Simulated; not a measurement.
**Europium, bcc under LDA: how the Methfessel-Paxton smearing moves the result**

Aim: find which Methfessel-Paxton smearing width is enough for energy and pressure and moments. The geometry was relaxed under LDA beforehand and stays fixed; 7 values are run, from 0.01 to 1.0 eV. Wanted are the values from which on the energy stays within 10 and 1 meV/atom, and the pressure within 0.5 GPa, of the narrowest run. Within the series other settings stay, but some runs also write fields, which adds to their time. The moments start as that relaxation left them.

Program: an electronic-structure code. Level of theory: DFT LDA, plane waves with PAW, scalar-relativistic. These are calculated values, not measurements.

### 1 The structure to begin with

Symmetry: Im-3m, No. 229, cubic system. The conventional cell has a = 4.109 Å, b = 4.109 Å, c = 4.109 Å, α = 90.00°, β = 90.00°, γ = 90.00°. Eu (site symmetry m-3m) has 8 Eu at 3.56 Å as nearest neighbours.

Structure file:

```
CELL_PARAMETERS angstrom
-2.05443 2.05443 2.05443
2.05443 -2.05443 2.05443
2.05443 2.05443 -2.05443
ATOMIC_POSITIONS crystal
Eu 0.00000 0.00000 0.00000
```

The atoms start with moments of +6.93 μB.

### 2 With a width of 0.01 eV

The run at 0.01 eV.

Input file input.yaml:

```yaml
crystal:
  lattice:
    - [-2.0544259245, 2.0544259245, 2.0544259245]
    - [2.0544259245, -2.0544259245, 2.0544259245]
    - [2.0544259245, 2.0544259245, -2.0544259245]
  atoms:
    - { symbol: Eu, position: [0.0, 0.0, 0.0], spin: 6.925 }
hamiltonian:
  xc: lda
  pseudopotentials:
    kind: paw
    paw:
      Eu: "pseudopotentials/Eu.paw"
basis:
  ecutwfc: 420
  fft_grid_basis: typed
kpoints:
  mp_grid: { grid: [11, 11, 11], shift: [0, 0, 0] }
magnetization:
  spin_polarized: true
scf:
  occupations: { method: methfessel_paxton, width: 0.01 }
  lower_state_search: "off"
output:
  stress: true
```

On the command line:

```sh
$ dft run input.yaml --threads 2 --pin off --max-ram 5120MiB --backend cpu --events-out ev --progress --plain --runs-dir out
```

### 3 With a width of 0.03 eV

The run at 0.03 eV.

input.yaml: that of step 2 with these lines changed.

```diff
@@ -21,3 +21,3 @@
 scf:
-  occupations: { method: methfessel_paxton, width: 0.01 }
+  occupations: { method: methfessel_paxton, width: 0.03 }
   lower_state_search: "off"
```

### 4 With a width of 0.1 eV

The run at 0.1 eV.

input.yaml: that of step 3 with these lines changed.

```diff
@@ -21,3 +21,3 @@
 scf:
-  occupations: { method: methfessel_paxton, width: 0.03 }
+  occupations: { method: methfessel_paxton, width: 0.1 }
   lower_state_search: "off"
@@ -25 +25,5 @@
   stress: true
+  write_density: true
+  write_potential: true
+  elf: true
+  volumetric_format: npy
```

### 5 With a width of 0.2 eV

The run at 0.2 eV.

input.yaml: that of step 4 with these lines changed.

```diff
@@ -21,3 +21,3 @@
 scf:
-  occupations: { method: methfessel_paxton, width: 0.1 }
+  occupations: { method: methfessel_paxton, width: 0.2 }
   lower_state_search: "off"
```

### 6 With a width of 0.3 eV

The run at 0.3 eV.

input.yaml: that of step 5 with these lines changed.

```diff
@@ -21,3 +21,3 @@
 scf:
-  occupations: { method: methfessel_paxton, width: 0.2 }
+  occupations: { method: methfessel_paxton, width: 0.3 }
   lower_state_search: "off"
@@ -25,5 +25 @@
   stress: true
-  write_density: true
-  write_potential: true
-  elf: true
-  volumetric_format: npy
```

### 7 With a width of 0.6 eV

The run at 0.6 eV.

input.yaml: that of step 6 with these lines changed.

```diff
@@ -21,3 +21,3 @@
 scf:
-  occupations: { method: methfessel_paxton, width: 0.3 }
+  occupations: { method: methfessel_paxton, width: 0.6 }
   lower_state_search: "off"
@@ -25 +25,5 @@
   stress: true
+  write_density: true
+  write_potential: true
+  elf: true
+  volumetric_format: npy
```

### 8 With a width of 1.0 eV

The run at 1.0 eV.

input.yaml: that of step 7 with these lines changed.

```diff
@@ -21,3 +21,3 @@
 scf:
-  occupations: { method: methfessel_paxton, width: 0.6 }
+  occupations: { method: methfessel_paxton, width: 1.0 }
   lower_state_search: "off"
@@ -25,5 +25 @@
   stress: true
-  write_density: true
-  write_potential: true
-  elf: true
-  volumetric_format: npy
```

(Steps that only read results are left out.)

Before running it: what results should come out?

**Answer**, as computed:

```
                                           quantity                       value
       E(σ → 0) stays within 10 meV/atom of 0.01 eV                up to 0.2 eV
                   E(σ → 0) stays within 1 meV/atom                up to 0.1 eV
                      pressure stays within 0.5 GPa                up to 1.0 eV
                                pressure at 0.01 eV                   -0.01 GPa
energy of a separate run on a finer mesh (14×14×14)  -1.3 meV/atom from 0.01 eV
```

What this shows: The far end, 1.0 eV, lies +140.6 meV/atom and -0.2 GPa from the yardstick. Over the range F shifts by +162.0 meV/atom, while E(σ → 0) shifts by +140.6. This scheme cancels the term in the square of the width, but sharp features in the density of states still move F. The mesh (11×11×11) is fixed, so the narrowest widths carry a k-point error of their own. The largest moment goes from 6.94 μB at 0.01 eV to 6.99 μB at 1.0 eV. The yardstick itself is unsettled by 1.3 meV/atom against the finer mesh, so the thresholds above hold only within this series, and wider smearing, which averages over more states, can land nearer the fine-mesh value than the narrowest does. The cell taken over is 26 % smaller than the measured one (47.13 Å³/atom, COD), which weighs on all values here. The f occupation was not searched in full, so a lower state may exist.

**Sources of the measured values.**

Europium metal is divalent at ambient pressure and becomes antiferromagnetic below a Néel temperature of 90 K, a value quoted from earlier work [2].

The metal is very soft. Synchrotron X-ray diffraction in a diamond anvil cell, on a polycrystalline sample of 99.98% purity at room temperature without a pressure medium, gave a bulk modulus of 10.9 ± 0.6 GPa and a pressure derivative of 3.0 ± 0.2 [1]. Both come from one third-order Birch–Murnaghan fit to the volumes of the bcc phase up to 12 GPa [1], so the two parameters are correlated. A later paper quotes a bulk modulus of 11 GPa from the literature [2], which is not necessarily an independent measurement. The room-temperature modulus belongs to the paramagnetic state and is lowered by thermal expansion relative to a static lattice. At room temperature the bcc structure transforms abruptly to hcp near 12 GPa [1].

The ¹⁵¹Eu Mössbauer isomer shift is −7.33 mm/s at ambient pressure, again an earlier value [2]. It rises under compression, reflecting a growing s-electron density at the nucleus [2]. Synchrotron Mössbauer spectroscopy gives an initial slope of about 0.35 mm/s per GPa up to 10 GPa, both at 44 K and at ambient temperature; earlier measurements to 1.6 GPa gave 0.48 ± 0.05 mm/s per GPa [2]. The different pressure ranges may account for part of the gap.

Sources

[1] "Pressure-Induced Structure Transitions in Eu Metal to 92 GPa" (2010, arXiv:1012.3782)
[2] "Synchrotron x-ray spectroscopy studies of valence and magnetic state in europium metal to extreme pressures" (2012, arXiv:1203.3387)

Cost: 8 timed runs behind this needed 3.2 to 6.3 s of wall time each (median 4.2 s), on 2 threads of Arm Neoverse V1. The hosts were shared, and the program was a development build.
